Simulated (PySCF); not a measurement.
## Computed and published core binding energies of `C=C/C=C/C`

The experiment to reproduce (core binding energies): C 1s of C1 289.97 eV [1]; C 1s of C4 290.25 eV [1]; C 1s of C3 290.41 eV [1]; C 1s of C2 290.66 eV [1]; C 1s of C5 290.76 eV [1]. Sources and the comparison follow the method.

Compound: C5H8.
Numbering: `[CH2:1]=[CH:2]/[CH:3]=[CH:4]/[CH3:5]`

Cartesian coordinates in Å at the PBE0-D3(BJ)/def2-TZVP level; atoms count from 1:
```
atom  x, y, z in Å
C1    -2.5916    0.4436    0.5080
C2    -1.5304   -0.1652   -0.0207
C3    -0.1565    0.1770    0.2768
C4     0.8999   -0.4408   -0.2559
C5     2.3196   -0.1096    0.0346
H6    -3.5997    0.1451    0.2494
H7    -2.4812    1.2593    1.2154
H8    -1.6812   -0.9787   -0.7276
H9     0.0036    0.9923    0.9810
H10    0.7214   -1.2529   -0.9593
H11    2.4010    0.7286    0.7289
H12    2.8434   -0.9669    0.4704
H13    2.8596    0.1503   -0.8818
```

Theory: delta-SCF UKS SCAN, pcX-3 on the ionised atom, pcseg-2 elsewhere, spin-free X2C (PySCF 2.14.0). Binding energies are ΔSCF values: E(core-ionised, relaxed orbitals) − E(ground state) at a fixed geometry, referred to the vacuum level.

| atom | environment | level | this calculation (eV) | reference (eV) | difference (eV) | source |
| --- | --- | --- | --- | --- | --- | --- |
| C1 | terminal =CH2 carbon | C 1s | 289.57 | 289.97 | -0.40 | [1] |
| C4 | alkene CH carbon | C 1s | 289.95 | 290.25 | -0.30 | [1] |
| C3 | alkene CH carbon | C 1s | 290.13 | 290.41 | -0.28 | [1] |
| C2 | alkene CH carbon | C 1s | 290.37 | 290.66 | -0.29 | [1] |
| C5 | allylic carbon | C 1s | 290.64 | 290.76 | -0.12 | [1] |

[1] measured, gas; Wang, Chong, Molecules 2025, 30, 2887 (The role of exchange energy in modeling core-electron binding energies of strongly polar bonds) Note: vertical.

Problem. How far is it from the measured entries?

Solution. Over the 5 different measured values (5 distinct lines) the mean signed difference is -0.28 eV, the mean unsigned one 0.28 eV and the largest 0.40 eV. The calculation is vertical and has no vibrational structure, and measured positions depend on the energy calibration.

Lowest listed C 1s: C1, bonded to C (double bond) and 2 H. Highest, 1.07 eV above it: C5, bonded to C and 3 H. The widest gap between neighbouring values is 0.38 eV, between 289.57 and 289.95 eV.

The unrestricted hole states depart most from a pure doublet (⟨S²⟩ = 0.75; over 0.85 named) for C 1s of C2 (0.91) and C 1s of C3 (0.86), which makes these values less certain. Isolated species at its PBE0-D3(BJ)/def2-TZVP geometry (one conformer only).

The PySCF run behind this (13 atoms in its input) needed 4 min of wall time on 2 threads of Intel Xeon at 2.5 GHz, with a peak memory of 1.6 GiB. The host was shared with other jobs, which can slow a run.
